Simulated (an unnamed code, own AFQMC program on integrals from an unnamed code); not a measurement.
# AlN (singlet): AFQMC on the coupled-cluster ladder, aug-cc-pVDZ

How near does AFQMC come to the top of the ladder for AlN (singlet)?

The runs use the unnamed code, Gaussian basis, and an in-house AFQMC program on its integrals; all values are calculated; aug-cc-pVDZ, frozen cores.

To be run: PBE (unrestricted); r2SCAN (unrestricted); PBE0 (unrestricted); B3LYP (unrestricted); wB97M-V (unrestricted); B2PLYP (unrestricted); CCSD(T) on RHF; CCSDT(Q) on RHF; Phaseless AFQMC, CISD trial on RHF; Phaseless AFQMC, single-determinant trial on RHF; Free-projection AFQMC, CISD trial on RHF; Phaseless AFQMC, CISD trial on RHF; UHF; CCSD(T) on UHF; Phaseless AFQMC, CISD trial on UHF; Phaseless AFQMC, single-determinant trial on UHF; Free-projection AFQMC, CISD trial on UHF; Free-projection AFQMC, first-order trial on UHF; Phaseless AFQMC, CID trial on UHF.

7 further runs of the same task are left out: 7 that didn't finish.

### Step 1. The system

The geometry is a PBE0/def2-TZVP stationary point (not a proven minimum) of the parent state, kept for this charge and spin.

2 atoms, charge 0, spin multiplicity 1.

Atoms are counted from 1 here; the program's logs count them from 0.

Bond lengths: Al1–N2 1.789 Å.

### Step 2. PBE (unrestricted)

Contents of in.yaml:

```yaml
crystal:
  periodic: [false, false, false]
  atoms:
    - {symbol: Al, position_ang: [0.000000, 0.000000, 0.000000]}
    - {symbol: N, position_ang: [0.000000, 0.000000, 1.789283]}
basis:
  gaussian: {orbitals: aug-cc-pVDZ}
magnetization: {spin_polarized: true, initial_magnetization: 0}
hamiltonian: {xc: {name: PBE}}
output: {orbitals: {seedname: orbitals}}
```

Started as:

```sh
$ dft run in.yaml --threads 1 --pin off --events-out ev --progress --plain --max-ram 1382MiB
```

The log of the run:

```text
Functional definition: PBE
  name "PBE"
  cite "Perdew, Burke & Ernzerhof, Phys. Rev. Lett. 77, 3865 (1996) doi:10.1103/PhysRevLett.77.3865"
  parent pbe
  parameter kappa = 0.804
  parameter beta = 0.06672455060314922
  exchange = pbe_x(kappa = kappa, mu = beta*pi^2/3)
  correlation = pbe_c(beta = beta)
542 factors; their error is unknown
mean field evaluation 1: about -8043.3019 eV, gradient 7.3e1 eV
mean field evaluation 2: about -7830.2586 eV, gradient 1.0e2 eV
mean field evaluation 4: about -8047.4276 eV, gradient 6.4e1 eV
mean field evaluation 8: about -8076.1021 eV, gradient 9.5e0 eV
mean field evaluation 16: about -8076.7265 eV, gradient 2.9e-5 eV
mean field evaluation 32: about -8077.4452 eV, gradient 1.0e-2 eV
mean field evaluation 64: about -8076.9086 eV, gradient 2.4e0 eV
mean field evaluation 96: about -8068.8359 eV, gradient 2.3e1 eV
mean field evaluation 128: about -8076.7266 eV, gradient 3.8e-2 eV
mean field evaluation 160: about -8076.8377 eV, gradient 9.5e-1 eV
mean field evaluation 192: about -8075.2644 eV, gradient 1.1e0 eV
mean field -8077.44523384 eV, -296.8406372546 hartree, gradient 1.5e-6 eV, S^2 1.011518; 14 other end points of the search recorded, 0 dependent functions left out
reference -8077.44526597 eV, -296.8406384354 hartree; 10, 10 occupied and 40, 40 virtual orbitals, 542 factors
Total energy: -8077.44526597 eV, -296.8406384354 hartree
```

Wall time 9.5 s (1 thread of AMD EPYC 7R43 (Zen 3), shared host).

From the report: ⟨S²⟩ of the determinant 1.012 (pure singlet: 0.00). The determinant is far from a pure spin state, so its energy mixes those of several spin states (harmless only where they are near-degenerate, as at dissociation).

### Step 3. r2SCAN (unrestricted)

Edit in.yaml of step 2 so:

```diff
@@ -8,3 +8,2 @@
 magnetization: {spin_polarized: true, initial_magnetization: 0}
-hamiltonian: {xc: {name: PBE}}
-output: {orbitals: {seedname: orbitals}}
+hamiltonian: {xc: {name: r2SCAN}}
```

The command is unchanged.

The log of the run, cut to the lines that bear on the results:

```text
Functional definition: r2SCAN
  name "r2SCAN"
  cite "Furness, Kaplan, Ning, Perdew & Sun, J. Phys. Chem. Lett. 11, 8208 (2020) doi:10.1021/acs.jpclett.0c02405"
  cite "Furness, Kaplan, Ning, Perdew & Sun, J. Phys. Chem. Lett. 11, 9248 (2020) doi:10.1021/acs.jpclett.0c03077"
  parent r2scan
[...]
542 factors; their error is unknown
[...]
mean field -8081.24088576 eV, -296.9801248901 hartree, gradient 6.8e-7 eV, S^2 1.021496; 17 other end points of the search recorded, 0 dependent functions left out
reference -8081.24090028 eV, -296.9801254234 hartree; 10, 10 occupied and 40, 40 virtual orbitals, 542 factors
Total energy: -8081.24090028 eV, -296.9801254234 hartree
```

It took 23 s on 1 thread of AMD EPYC 7R43 (Zen 3), shared host.

From the report: ⟨S²⟩ of the determinant 1.021 (pure singlet: 0.00). The determinant is far from a pure spin state, so its energy mixes those of several spin states (harmless only where they are near-degenerate, as at dissociation).

### Step 4. PBE0 (unrestricted)

Edit in.yaml of step 3 so:

```diff
@@ -8,2 +8,3 @@
 magnetization: {spin_polarized: true, initial_magnetization: 0}
-hamiltonian: {xc: {name: r2SCAN}}
+hamiltonian: {xc: {name: PBE0}}
+output: {orbitals: {seedname: orbitals}}
```

Same command.

The log of the run, cut to the lines that bear on the results:

```text
Functional definition: PBE0
  name "PBE0"
  cite "Adamo & Barone, J. Chem. Phys. 110, 6158 (1999) doi:10.1063/1.478522"
  cite "Perdew, Burke & Ernzerhof, Phys. Rev. Lett. 77, 3865 (1996) doi:10.1103/PhysRevLett.77.3865"
  parent pbe
[...]
503 factors; integrals over basis functions are off by at most 8.0e-4 eV
[...]
mean field -8077.86530321 eV, -296.8560745192 hartree, gradient 1.2e-6 eV, S^2 1.018630; 10 other end points of the search recorded, 0 dependent functions left out
reference -8077.86532808 eV, -296.8560754332 hartree; 10, 10 occupied and 40, 40 virtual orbitals, 503 factors
Total energy: -8077.86532808 eV, -296.8560754332 hartree
```

It took 9 s on 1 thread of AMD EPYC 7R43 (Zen 3), shared host.

From the report: ⟨S²⟩ of the determinant 1.019 (pure singlet: 0.00). The determinant is far from a pure spin state, so its energy mixes those of several spin states (harmless only where they are near-degenerate, as at dissociation).

### Step 5. B3LYP (unrestricted)

Edit in.yaml of step 4 so:

```diff
@@ -8,3 +8,2 @@
 magnetization: {spin_polarized: true, initial_magnetization: 0}
-hamiltonian: {xc: {name: PBE0}}
-output: {orbitals: {seedname: orbitals}}
+hamiltonian: {xc: {name: B3LYP}}
```

Same command.

The log of the run, cut to the lines that bear on the results:

```text
Functional definition: B3LYP
  name "B3LYP"
  cite "Stephens, Devlin, Chabalowski & Frisch, J. Phys. Chem. 98, 11623 (1994) doi:10.1021/j100096a001"
  cite "Becke, Phys. Rev. A 38, 3098 (1988) doi:10.1103/PhysRevA.38.3098"
  cite "Lee, Yang & Parr, Phys. Rev. B 37, 785 (1988) doi:10.1103/PhysRevB.37.785"
  cite "Vosko, Wilk & Nusair, Can. J. Phys. 58, 1200 (1980) doi:10.1139/p80-159"
[...]
503 factors; integrals over basis functions are off by at most 8.0e-4 eV
[...]
mean field -8083.36524206 eV, -297.0581935441 hartree, gradient 3.0e-6 eV, S^2 1.012720; 16 other end points of the search recorded, 0 dependent functions left out
reference -8083.36542590 eV, -297.0582002999 hartree; 10, 10 occupied and 40, 40 virtual orbitals, 503 factors
Total energy: -8083.36542590 eV, -297.0582002999 hartree
```

It took 14 s on 1 thread of AMD EPYC 7R43 (Zen 3), shared host.

From the report: ⟨S²⟩ of the determinant 1.013 (pure singlet: 0.00). The determinant is far from a pure spin state, so its energy mixes those of several spin states (harmless only where they are near-degenerate, as at dissociation).

### Step 6. wB97M-V (unrestricted)

Edit in.yaml of step 5 so:

```diff
@@ -8,2 +8,3 @@
 magnetization: {spin_polarized: true, initial_magnetization: 0}
-hamiltonian: {xc: {name: B3LYP}}
+hamiltonian: {xc: {name: wB97M-V}}
+output: {orbitals: {seedname: orbitals}}
```

The command is unchanged.

The log of the run, cut to the lines that bear on the results:

```text
Functional definition: wB97M-V
  name "wB97M-V"
  cite "Mardirossian & Head-Gordon, J. Chem. Phys. 144, 214110 (2016) doi:10.1063/1.4952647"
  cite "Becke, J. Chem. Phys. 107, 8554 (1997) doi:10.1063/1.475007"
  cite "Vydrov & Van Voorhis, J. Chem. Phys. 133, 244103 (2010) doi:10.1063/1.3521275"
  # Of w^i u^j: cxij and so on, Table III.
[...]
  gx(w, u) = 1 - cx + cx01*u + cx10*w
  gss(w, u) = css00 + css04*u^4 + css10*w + css20*w^2 + css43*w^4*u^3
  gos(w, u) = cos00 + cos10*w + (cos20 + cos21*u)*w^2 + (cos60 + cos61*u)*w^6
[...]
      + integral(e_c_pw_mod_opposite_spin*gos(b97_w_opposite, b97_u_opposite)) + vv10(b, c)
503 factors; integrals over basis functions are off by at most 8.0e-4 eV
208 factors; integrals over basis functions are off by at most 1.9e-5 eV
[...]
mean field -8081.85725012 eV, -297.0027758623 hartree, gradient 1.2e-5 eV, S^2 1.010746; 10 other end points of the search recorded, 0 dependent functions left out
reference -8081.85729046 eV, -297.0027773448 hartree; 10, 10 occupied and 40, 40 virtual orbitals, 503 factors
Total energy: -8081.85729046 eV, -297.0027773448 hartree
```

Run time: 30 s. Hardware: 1 thread of AMD EPYC 7R43 (Zen 3), shared host.

From the report: ⟨S²⟩ of the determinant 1.011 (pure singlet: 0.00). The determinant is far from a pure spin state, so its energy mixes those of several spin states (harmless only where they are near-degenerate, as at dissociation).

### Step 7. B2PLYP (unrestricted)

Edit in.yaml of step 6 so:

```diff
@@ -8,3 +8,3 @@
 magnetization: {spin_polarized: true, initial_magnetization: 0}
-hamiltonian: {xc: {name: wB97M-V}}
-output: {orbitals: {seedname: orbitals}}
+hamiltonian: {xc: {name: B2PLYP}}
+correlation: {electrons: outside_noble_gas}
```

Launched as before.

The log of the run, cut to the lines that bear on the results:

```text
Functional definition: B2PLYP
  name "B2PLYP"
  cite "Grimme, J. Chem. Phys. 124, 034108 (2006) doi:10.1063/1.2148954"
  cite "Becke, Phys. Rev. A 38, 3098 (1988) doi:10.1103/PhysRevA.38.3098"
  cite "Lee, Yang & Parr, Phys. Rev. B 37, 785 (1988) doi:10.1103/PhysRevB.37.785"
[...]
503 factors; integrals over basis functions are off by at most 8.0e-4 eV
[...]
mean field -8076.58517033 eV, -296.8090305034 hartree, gradient 2.9e-6 eV, S^2 1.055177; 11 other end points of the search recorded, 0 dependent functions left out
6 core orbitals not correlated: weight in the atoms' cores, before any rotation towards them, 1.000 or more for the frozen orbitals, at most 0.000 for the correlated occupied ones
reference -8076.58529022 eV, -296.8090349094 hartree; 4, 4 occupied and 40, 40 virtual orbitals, 503 factors
second order -5.37336747 eV of doubles, -0.00000000 eV of singles
Total energy: -8078.03609944 eV, -296.8623511647 hartree
```

Wall time 14 s (1 thread of AMD EPYC 7R43 (Zen 3), shared host).

From the report: ⟨S²⟩ of the determinant 1.055 (pure singlet: 0.00). The determinant is far from a pure spin state, so its energy mixes those of several spin states (harmless only where they are near-degenerate, as at dissociation).

### Step 8. CCSD(T) on RHF

Contents of in.yaml:

```yaml
crystal:
  periodic: [false, false, false]
  atoms:
    - {symbol: Al, position_ang: [0.000000, 0.000000, 0.000000]}
    - {symbol: N, position_ang: [0.000000, 0.000000, 1.789283]}
basis:
  gaussian: {orbitals: aug-cc-pVDZ}
magnetization: {spin_polarized: false}
correlation: {method: ccsd_t, electrons: outside_noble_gas, hamiltonian_folder: ham}
```

Launched as before.

The log of the run, cut to the lines that bear on the results:

```text
Functional definition: HF
  name "HF"
  cite "Fock, Z. Phys. 61, 126 (1930) doi:10.1007/BF01340294"
  parent pbe
[...]
503 factors; integrals over basis functions are off by at most 8.0e-4 eV
[...]
mean field -8060.01687285 eV, -296.2001568017 hartree, gradient 1.2e-6 eV, S^2 0.000000; 12 other end points of the search recorded, 0 dependent functions left out; unrestricted orbitals would lower it
[...]
determinant -8060.01687285 eV, -296.2001568017 hartree, with singles and doubles -8065.51322843 eV, -296.4021441435 hartree
determinant -8059.25501651 eV, -296.1721590975 hartree, with singles and doubles -8066.27980852 eV, -296.4303154421 hartree
determinant -8051.16594206 eV, -295.8748910945 hartree, with singles and doubles -8056.83721871 eV, -296.0833066672 hartree
determinant -8060.01687285 eV, -296.2001568017 hartree, with singles and doubles -8065.48226854 eV, -296.4010063887 hartree
determinant -8059.25501651 eV, -296.1721590975 hartree, with singles and doubles -8066.29017596 eV, -296.4306964386 hartree
determinant -8051.16594206 eV, -295.8748910945 hartree, with singles and doubles -8056.83457766 eV, -296.0832096104 hartree
[...]
unrestricted determinant -8061.82733223 eV, -296.2666899566 hartree, S^2 1.1501
6 core orbitals not correlated: weight in the atoms' cores, before any rotation towards them, 1.000 or more for the frozen orbitals, at most 0.000 for the correlated occupied ones
reference -8059.25501651 eV, -296.1721590975 hartree; 4, 4 occupied and 40, 40 virtual orbitals, 503 factors
second order -5.79582404 eV of doubles, -0.00000000 eV of singles
cycle   1  -7.03560214 eV  change   -4.4e-4 eV  update   5.9e-3
[...]
cycle  13  -7.04338058 eV  change    1.1e-6 eV  update   2.4e-6
perturbative correction -0.64411877 eV, -0.0236709282 hartree
Total energy: -8066.94251586 eV, -296.4546694878 hartree
```

It took 7.5 s on 1 thread of AMD EPYC 7R43 (Zen 3), shared host.

From the report: correlation -7.6875 eV; T1 0.127; largest double amplitude 0.17.

This run also writes the integrals to the folder ham.

### Step 9. CCSDT(Q) on RHF

Edit in.yaml of step 8 so:

```diff
@@ -8,2 +8,2 @@
 magnetization: {spin_polarized: false}
-correlation: {method: ccsd_t, electrons: outside_noble_gas, hamiltonian_folder: ham}
+correlation: {method: ccsdt_q, electrons: outside_noble_gas}
```

The command is unchanged.

The log of the run, cut to the lines that bear on the results:

```text
Functional definition: HF
  name "HF"
  cite "Fock, Z. Phys. 61, 126 (1930) doi:10.1007/BF01340294"
  parent pbe
[...]
839 factors; integrals over basis functions are off by at most 1.3e-7 eV
[...]
mean field -8060.01691404 eV, -296.2001583152 hartree, gradient 1.2e-6 eV, S^2 0.000000; 12 other end points of the search recorded, 0 dependent functions left out; unrestricted orbitals would lower it
determinant -8060.01691404 eV, -296.2001583152 hartree, with singles and doubles -8065.51328233 eV, -296.4021461244 hartree
determinant -8059.25505054 eV, -296.1721603481 hartree, with singles and doubles -8066.27984466 eV, -296.4303167704 hartree
determinant -8051.16597850 eV, -295.8748924337 hartree, with singles and doubles -8056.83724856 eV, -296.0833077640 hartree
determinant -8060.01691404 eV, -296.2001583152 hartree, with singles and doubles -8065.48231706 eV, -296.4010081717 hartree
determinant -8059.25505054 eV, -296.1721603481 hartree, with singles and doubles -8066.29021514 eV, -296.4306978785 hartree
determinant -8051.16597850 eV, -295.8748924337 hartree, with singles and doubles -8056.83462364 eV, -296.0832113001 hartree
[...]
unrestricted determinant -8061.82737350 eV, -296.2666914732 hartree, S^2 1.1501
6 core orbitals not correlated: weight in the atoms' cores, before any rotation towards them, 1.000 or more for the frozen orbitals, at most 0.000 for the correlated occupied ones
reference -8059.25505054 eV, -296.1721603481 hartree; 4, 4 occupied and 40, 40 virtual orbitals, 839 factors
second order -5.79583077 eV of doubles, -0.00000000 eV of singles
cycle   1  -5.93095089 eV  change   -1.4e-1 eV  update   2.0e-1
[...]
cycle  26  -7.64006028 eV  change    1.6e-7 eV  update   6.3e-7
perturbative correction -0.17499961 eV, -0.0064311170 hartree
Total energy: -8067.07011043 eV, -296.4593585018 hartree
```

Run time: 19 s. Hardware: 1 thread of AMD EPYC 7R43 (Zen 3), shared host.

From the report: correlation -7.8151 eV; T1 0.136; largest double amplitude 0.24.

### Step 10. Phaseless AFQMC, CISD trial on RHF

It reads the integrals that the CCSD(T) run on this determinant wrote.

Started as:

```sh
$ afqmc ham --method phaseless --trial cisd --walkers 60 --populations 1 --least-time 40 --time-step 0.005 --steps-per-block 50 --equilibration-blocks 28 --max-blocks 300 --target-error 0.00034 --factor-cut 1e-05 --seed 5817 --release-times 0.24,0.51,0.99,1.62,2.4 --release-step 0.03 --release-every 4 --taylor-order 6
```

The log of the run:

```text
orbitals 44  electrons 4 4  factors 316 of 503
reference energy -296.17215910 Eh
CCSD correlation -0.25883948 Eh in 18 cycles, weight of the determinant in the CISD state 0.6217
energy of the start -296.430999 Eh
 block  time / (1/Eh)  mean weight  energy / Eh
     1     0.250  1.0001  -296.428972
     2     0.500  0.9992  -296.432516
     3     0.750  1.0019  -296.434105
     4     1.000  1.0019  -296.433116
     5     1.250  0.9983  -296.435657
     6     1.500  1.0014  -296.438031
     7     1.750  1.0025  -296.442985
     8     2.000  1.0002  -296.451293
     9     2.250  1.0001  -296.437446
    10     2.500  1.0015  -296.436377
    17     4.250  0.9993  -296.450062
    25     6.250  0.9988  -296.442802
    33     8.250  1.0000  -296.448263
    41    10.250  0.9994  -296.459782
    49    12.250  1.0008  -296.465701
    57    14.250  0.9999  -296.459243
    65    16.250  1.0015  -296.459116
    73    18.250  0.9982  -296.441103
    81    20.250  1.0014  -296.433530
    89    22.250  1.0023  -296.454251
    97    24.250  1.0004  -296.449532
   105    26.250  1.0007  -296.449164
   113    28.250  0.9995  -296.466423
   121    30.250  1.0017  -296.450795
   129    32.250  0.9985  -296.456473
   137    34.250  0.9992  -296.437491
   145    36.250  1.0014  -296.474338
   153    38.250  0.9985  -296.466356
   161    40.250  1.0010  -296.465119
   169    42.250  1.0028  -296.423822
   177    44.250  1.0002  -296.438733
   185    46.250  1.0032  -296.454355
   193    48.250  1.0000  -296.463938
   201    50.250  1.0022  -296.430723
   209    52.250  1.0037  -296.440201
   217    54.250  0.9984  -296.442358
   225    56.250  1.0043  -296.443012
   233    58.250  0.9997  -296.451231
   241    60.250  1.0021  -296.458646
   249    62.250  1.0027  -296.457915
   257    64.250  0.9994  -296.449094
   265    66.250  1.0025  -296.451151
   273    68.250  1.0027  -296.463782
   281    70.250  0.9990  -296.439461
   289    72.250  1.0000  -296.434571
   297    74.250  1.0022  -296.463873
   305    76.250  0.9965  -296.428541
   313    78.250  0.9988  -296.444536
   321    80.250  0.9982  -296.440495
blocks merged  error / Eh  count
     1  0.000708  300
     2  0.000869  150
     4  0.001037  75
     8  0.001215  37
    16  0.001343  18
    32  0.001173  9
released: time / (1/Eh)  energy / Eh  error  mean overlap
  0.24  -296.450182  0.001350  1.0029
  0.51  -296.452863  0.001569  0.9859
  0.99  -296.454341  0.001325  0.9852
  1.62  -296.453448  0.002342  0.9926
  2.40  -296.450826  0.003194  1.0021
energy -296.446862 +/- 0.001343 Eh
```

Hardware: 1 thread of AMD EPYC 7R43 (Zen 3), shared host.

Energy -8066.7301 ± 0.0365 eV. The run doesn't count as converged. Caveats: constraint bias not in the error; error above the target.

### Step 11. Phaseless AFQMC, single-determinant trial on RHF

It reads the integrals that the CCSD(T) run on this determinant wrote.

Started as:

```sh
$ afqmc ham --method phaseless --trial hf --walkers 120 --populations 1 --least-time 40 --time-step 0.005 --steps-per-block 20 --equilibration-blocks 112 --max-blocks 600 --target-error 0.00102 --factor-cut 1e-05 --seed 9713 --taylor-order 6
```

The log of the run:

```text
orbitals 44  electrons 4 4  factors 316 of 503
reference energy -296.17215910 Eh
CCSD correlation -0.25883948 Eh in 18 cycles, weight of the determinant in the CISD state 0.6217
energy of the start -296.172159 Eh
 block  time / (1/Eh)  mean weight  energy / Eh
     1     0.100  1.0020  -296.217602
     2     0.200  1.0022  -296.266514
     3     0.300  1.0010  -296.292153
     4     0.400  1.0000  -296.296243
     5     0.500  1.0004  -296.313004
     6     0.600  0.9991  -296.331854
     7     0.700  1.0022  -296.332120
     8     0.800  1.0006  -296.342789
     9     0.900  1.0004  -296.341853
    10     1.000  0.9995  -296.356552
    18     1.800  1.0001  -296.378195
    35     3.500  0.9996  -296.381632
    52     5.200  0.9996  -296.440345
    69     6.900  1.0000  -296.450249
    86     8.600  1.0001  -296.436803
   103    10.300  0.9993  -296.428643
   120    12.000  0.9989  -296.472220
   137    13.700  0.9981  -296.412798
   154    15.400  0.9997  -296.630379
   171    17.100  1.0011  -296.481161
   188    18.800  0.9986  -296.449512
   205    20.500  0.9995  -296.536211
   222    22.200  0.9978  -296.453971
   239    23.900  0.9992  -296.404773
   256    25.600  0.9981  -296.412024
   273    27.300  1.0009  -296.440517
   290    29.000  1.0031  -296.427254
   307    30.700  1.0032  -296.468409
   324    32.400  0.9978  -296.429551
   341    34.100  0.9986  -296.427693
   358    35.800  0.9996  -296.441492
   375    37.500  0.9959  -296.442317
   392    39.200  0.9990  -296.480191
   409    40.900  1.0002  -296.457968
   426    42.600  1.0005  -296.406539
   443    44.300  1.0022  -296.486031
   460    46.000  1.0007  -296.461452
   477    47.700  0.9989  -296.506648
   494    49.400  1.0001  -296.398465
   511    51.100  1.0024  -296.467775
   528    52.800  1.0002  -296.403533
   545    54.500  1.0009  -296.424967
   562    56.200  0.9997  -296.412201
   579    57.900  1.0021  -296.435360
   596    59.600  1.0011  -296.432394
   613    61.300  0.9995  -296.419536
   630    63.000  0.9987  -296.446172
   647    64.700  0.9999  -296.550168
   664    66.400  1.0005  -296.524798
   681    68.100  1.0003  -296.430962
   698    69.800  0.9986  -296.438499
blocks merged  error / Eh  count
     1  0.001644  600
     2  0.002168  300
     4  0.002863  150
     8  0.003634  75
    16  0.004468  37
    32  0.005652  18
    64  0.004610  9
energy -296.448461 +/- 0.005652 Eh
```

Energy -8066.7736 ± 0.1538 eV. The run doesn't count as converged. Caveats: constraint bias not in the error; error not settled; error above the target.

(Continued in part 2 of 2.)
